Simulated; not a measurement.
# BP+ (quartet): one geometry, many settings at distance B1–P2 = 1.513 Å

Aim: run BP+ (quartet) at one geometry under a spread of methods and options, and see what each costs and gives.

The runs use an electronic-structure code, Gaussian basis; the settings change from run to run.

15 further runs of the same task are left out: 9 that didn't finish, 6 set aside as unsound or not needed. Runs told in other sessions of the task aren't counted.

## Step 1: The system

The geometry derives from a PBE0/def2-TZVP stationary point (not a proven minimum). One bond is set to the value named and the two fragments are kept rigid.

2 atoms, charge 1, spin multiplicity 4.

Atoms are counted from 1 here; the program's logs count them from 0.

Bond lengths: B1–P2 1.513 Å.

## Step 2: CCSD/cc-pVDZ

The input, in.yaml:

```yaml
crystal:
  periodic: [false, false, false]
  atoms:
    - {symbol: B, position_ang: [0.000000, 0.000000, 0.000000]}
    - {symbol: P, position_ang: [0.000000, 0.000000, 1.513000]}
basis:
  gaussian: {orbitals: cc-pVDZ}
total_charge: 1
magnetization: {spin_polarized: true, initial_magnetization: 3}
hamiltonian: {xc: {name: PBE0}}
correlation: {method: ccsd, electrons: outside_noble_gas, diis_vectors: 4}
accuracy: high
```

On the command line:

```console
> dft run in.yaml --threads 1 --pin off --events-out ev --progress --plain --max-ram 2393MiB
```

The log of the run (excerpt; [...] marks lines left out):

```text
Functional definition: PBE0
  name "PBE0"
  cite "Adamo & Barone, J. Chem. Phys. 110, 6158 (1999) doi:10.1063/1.478522"
  cite "Perdew, Burke & Ernzerhof, Phys. Rev. Lett. 77, 3865 (1996) doi:10.1103/PhysRevLett.77.3865"
  parent pbe
[...]
617 factors; integrals over basis functions are off by at most 2.8e-9 eV
[...]
mean field -9944.64930617 eV, -365.4591212764 hartree, gradient 1.6e-8 eV, S^2 3.753254; 0 other end points of the search recorded, 0 dependent functions left out
6 core orbitals not correlated: weight in the atoms' cores, before any rotation towards them, 1.000 or more for the frozen orbitals, at most 0.000 for the correlated occupied ones
reference -9930.15252697 eV, -364.9263744671 hartree; 5, 2 occupied and 21, 24 virtual orbitals, 617 factors
second order -2.82733560 eV of doubles, -0.08174686 eV of singles
cycle   1  -3.35433813 eV  change   -4.5e-1 eV  update   5.4e-2
[...]
cycle  22  -3.53622738 eV  change   2.0e-10 eV  update  4.9e-10
Total energy: -9933.68875435 eV, -365.0563284263 hartree
```

It took 1.8 s on 1 thread of Intel Xeon at 2.80GHz, shared host.

From the report: ⟨S²⟩ of the determinant 3.753 (pure quartet: 3.75); correlation -3.5362 eV; T1 0.011; largest double amplitude 0.06. The orbitals are Kohn-Sham ones, so correlation energy and T1 don't compare with those on Hartree-Fock orbitals.

## Step 3: NEVPT2(5,9)/cc-pVDZ

The input, in.yaml:

```yaml
crystal:
  periodic: [false, false, false]
  atoms:
    - {symbol: B, position_ang: [0.000000, 0.000000, 0.000000]}
    - {symbol: P, position_ang: [0.000000, 0.000000, 1.513000]}
basis:
  gaussian: {orbitals: cc-pVDZ, point_charges: [{charge: 0.50, position_ang: [4.459, 0.366, 0.419]}]}
total_charge: 1
magnetization: {spin_polarized: false, initial_magnetization: 3}
hamiltonian: {pseudopotentials: {relativity: none}}
correlation: {method: sc_nevpt2, electrons: outside_noble_gas, active_space: {window: {electrons: 5, orbitals: 9}, states: [{multiplicity: 4, weights: [1, 1]}], root: 0}}
accuracy: high
output: {forces: true}
```

Same command.

The log of the run (excerpt; [...] marks lines left out):

```text
Functional definition: HF
  name "HF"
  cite "Fock, Z. Phys. 61, 126 (1930) doi:10.1007/BF01340294"
  parent pbe
[...]
617 factors; integrals over basis functions are off by at most 2.8e-9 eV
[...]
mean field -9928.67524284 eV, -364.8720852766 hartree, gradient 3.9e-8 eV, S^2 3.750000; 0 other end points of the search recorded, 0 dependent functions left out
reference -9928.67524284 eV, -364.8720852766 hartree; 11, 8 occupied and 21, 24 virtual orbitals, 617 factors
state -9930.05989143 eV, -364.9229701736 hartree
state -9928.02037955 eV, -364.8480194946 hartree
state -9930.05989143 eV, -364.9229701736 hartree; corrected -9931.78114228 eV, -364.9862249758 hartree
state -9928.02037955 eV, -364.8480194946 hartree; corrected -9929.82476679 eV, -364.9143295024 hartree
[...]
Total energy: -9931.78114228 eV, -364.9862249758 hartree
Atom 0 at     0.000000     0.000000     0.000000 Å, force    -0.121617    -0.009982   -16.792539 eV/Å
Atom 1 at     0.000000     0.000000     1.513000 Å, force    -0.213008    -0.017484    16.833372 eV/Å
Dipole moment:    -0.058489    -0.004801    -0.177954 e Å
```

Run time: 8 s. Hardware: 1 thread of Intel Xeon at 2.80GHz, shared host.

From the report: 1,134 determinants; active occupations (of the averaged states) 1.47, 1.45, 0.99, 0.98, 0.05, 0.03, 0.02, 0.01, 0.01.

## Step 4: CCSDT/def2-SVP

The input, in.yaml:

```yaml
crystal:
  periodic: [false, false, false]
  atoms:
    - {symbol: B, position_ang: [0.000000, 0.000000, 0.000000]}
    - {symbol: P, position_ang: [0.000000, 0.000000, 1.513000]}
basis:
  gaussian: {orbitals: def2-SVP}
total_charge: 1
magnetization: {spin_polarized: true, initial_magnetization: 3}
hamiltonian: {xc: {name: B3LYP}, pseudopotentials: {relativity: none}}
correlation: {method: ccsdt, electrons: valence}
scf: {omitted_lower_state_checks: [cluster_reference]}
output: {forces: true}
```

Launched as before.

The log of the run (excerpt; [...] marks lines left out):

```text
Functional definition: B3LYP
  name "B3LYP"
  cite "Stephens, Devlin, Chabalowski & Frisch, J. Phys. Chem. 98, 11623 (1994) doi:10.1021/j100096a001"
  cite "Becke, Phys. Rev. A 38, 3098 (1988) doi:10.1103/PhysRevA.38.3098"
  cite "Lee, Yang & Parr, Phys. Rev. B 37, 785 (1988) doi:10.1103/PhysRevB.37.785"
  cite "Vosko, Wilk & Nusair, Can. J. Phys. 58, 1200 (1980) doi:10.1139/p80-159"
[...]
506 factors; integrals over basis functions are off by at most 1.2e-7 eV
[...]
mean field -9946.09054569 eV, -365.5120858516 hartree, gradient 2.1e-6 eV, S^2 3.752562; 0 other end points of the search recorded, 0 dependent functions left out
6 core orbitals not correlated: weight in the atoms' cores, before any rotation towards them, 1.000 or more for the frozen orbitals, at most 0.000 for the correlated occupied ones
reference -9926.48284853 eV, -364.7915162718 hartree; 5, 2 occupied and 21, 24 virtual orbitals, 506 factors
second order -2.93708327 eV of doubles, -0.10587618 eV of singles
cycle   1  -3.47818503 eV  change   -4.4e-1 eV  update   6.1e-2
[...]
cycle  16  -3.80571131 eV  change   -2.1e-7 eV  update   1.9e-7
[...]
Total energy: -9930.28855984 eV, -364.9313735829 hartree
Atom 0 at     0.000000     0.000000     0.000000 Å, force    -0.000000     0.000000   -16.205196 eV/Å
Atom 1 at     0.000000     0.000000     1.513000 Å, force     0.000000    -0.000000    16.205196 eV/Å
Dipole moment:    -0.000000     0.000000    -0.196966 e Å
Checks for a lower state left out: cluster_reference
```

Run time: 8.5 s. Hardware: 1 thread of Intel Xeon at 2.80GHz, shared host.

From the report: ⟨S²⟩ of the determinant 3.753 (pure quartet: 3.75); correlation -3.8057 eV; T1 0.010; largest double amplitude 0.07. The orbitals are Kohn-Sham ones, so correlation energy and T1 don't compare with those on Hartree-Fock orbitals.

## Step 5: BCCD(T) on UHF/cc-pVDZ

The input, in.yaml:

```yaml
crystal:
  periodic: [false, false, false]
  atoms:
    - {symbol: B, position_ang: [0.000000, 0.000000, 0.000000]}
    - {symbol: P, position_ang: [0.000000, 0.000000, 1.513000]}
basis:
  gaussian: {orbitals: cc-pVDZ}
total_charge: 1
magnetization: {spin_polarized: true, initial_magnetization: 3}
correlation: {method: bccd_t, electrons: valence}
accuracy: high
```

The command is unchanged.

The log of the run (excerpt; [...] marks lines left out):

```text
Functional definition: HF
  name "HF"
  cite "Fock, Z. Phys. 61, 126 (1930) doi:10.1007/BF01340294"
  parent pbe
[...]
617 factors; integrals over basis functions are off by at most 2.8e-9 eV
[...]
mean field -9930.32469910 eV, -364.9327016760 hartree, gradient 3.1e-8 eV, S^2 3.758070; 1 other end points of the search recorded, 0 dependent functions left out
determinant -9930.32469910 eV, -364.9327016760 hartree, with singles and doubles -9933.73961851 eV, -365.0581976498 hartree
determinant -9928.17417660 eV, -364.8536714320 hartree, with singles and doubles -9931.76311947 eV, -364.9855626496 hartree
6 core orbitals not correlated: weight in the atoms' cores, before any rotation towards them, 1.000 or more for the frozen orbitals, at most 0.000 for the correlated occupied ones
reference -9930.32469910 eV, -364.9327016760 hartree; 5, 2 occupied and 21, 24 virtual orbitals, 617 factors
second order -2.68358824 eV of doubles, -0.00000000 eV of singles
cycle   1  -3.41150016 eV  change    3.4e-3 eV  update   5.0e-3
[...]
cycle  19  -3.40960295 eV  change   7.5e-11 eV  update  5.0e-10
perturbative correction -0.11917812 eV, -0.0043797150 hartree
Total energy: -9933.85348017 eV, -365.0623819885 hartree
```

Run time: 1.4 s. Hardware: 1 thread of Intel Xeon at 2.80GHz, shared host.

From the report: ⟨S²⟩ of the determinant 3.758 (pure quartet: 3.75); correlation -3.5288 eV; largest double amplitude 0.06.

## Step 6: CCSDT on ROHF/6-31G

The input, in.yaml:

```yaml
crystal:
  periodic: [false, false, false]
  atoms:
    - {symbol: B, position_ang: [0.000000, 0.000000, 0.000000]}
    - {symbol: P, position_ang: [0.000000, 0.000000, 1.513000]}
basis:
  gaussian: {orbitals: 6-31G}
total_charge: 1
magnetization: {spin_polarized: false, initial_magnetization: 3}
correlation: {method: ccsdt, electrons: all}
output: {forces: true}
```

The command is unchanged.

The log of the run (excerpt; [...] marks lines left out):

```text
Functional definition: HF
  name "HF"
  cite "Fock, Z. Phys. 61, 126 (1930) doi:10.1007/BF01340294"
  parent pbe
[...]
444 factors; integrals over basis functions are off by at most 6.9e-8 eV
[...]
mean field -9928.29610360 eV, -364.8581521667 hartree, gradient 6.9e-6 eV, S^2 3.750000; 1 other end points of the search recorded, 0 dependent functions left out
[...]
determinant -9928.29610360 eV, -364.8581521667 hartree, with singles and doubles -9930.28945101 eV, -364.9314063325 hartree
determinant -9926.58028046 eV, -364.7950968290 hartree, with singles and doubles -9928.86855933 eV, -364.8791895265 hartree
reference -9928.29610360 eV, -364.8581521667 hartree; 11, 8 occupied and 11, 14 virtual orbitals, 444 factors
second order -1.50976630 eV of doubles, -0.02258585 eV of singles
cycle   1  -1.80943389 eV  change   -2.8e-1 eV  update   6.1e-2
[...]
cycle  14  -2.06988576 eV  change    1.6e-6 eV  update   6.6e-7
[...]
Total energy: -9930.36598936 eV, -364.9342190653 hartree
Atom 0 at     0.000000     0.000000     0.000000 Å, force    -0.000000     0.000000   -18.167119 eV/Å
Atom 1 at     0.000000     0.000000     1.513000 Å, force     0.000000    -0.000000    18.167119 eV/Å
Dipole moment:     0.000000    -0.000000    -0.237079 e Å
```

Run time: 23 s. Hardware: 1 thread of Intel Xeon at 2.80GHz, shared host; peak memory 0.46 GiB.

From the report: correlation -2.0699 eV; T1 0.017; largest double amplitude 0.08.

## Step 7: The runs in one table

Where basis and cores are those of an earlier FCI/cc-pVDZ run (-9933.8913 eV), and the records show the same count of frozen orbitals and kind of state, the miss against it is given; a blank cell means that this couldn't be shown.

```
                                                                 level         correlated  functions  energy (eV)  from FCI (meV)   time
                                       CCSD/cc-pVDZ (on PBE0 orbitals)  outside noble gas         32   -9933.6888           202.6  1.8 s
NEVPT2(5,9)/cc-pVDZ (lowest root of an average, beside a point charge)  outside noble gas         32   -9931.7811                    8 s
                                    CCSDT/def2-SVP (on B3LYP orbitals)            valence         32   -9930.2886                  8.5 s
                                                BCCD(T) on UHF/cc-pVDZ            valence         32   -9933.8535            37.9  1.4 s
                                                   CCSDT on ROHF/6-31G                all         22   -9930.3660                   23 s
```

## Step 8: What came out

```
quantity                          value
    runs                              5
quickest  BCCD(T) on UHF/cc-pVDZ, 1.4 s
 slowest      CCSDT on ROHF/6-31G, 23 s
```

Total energies in different bases, with other cores or another treatment of relativity can't be set against each other. CCSDT on ROHF/6-31G took 16 times as long as BCCD(T) on UHF/cc-pVDZ; the jobs differ in more than the method. Among the correlated runs with a miss given, it spans +38 to +203 meV. Cores frozen from Kohn-Sham orbitals shift the total energy.
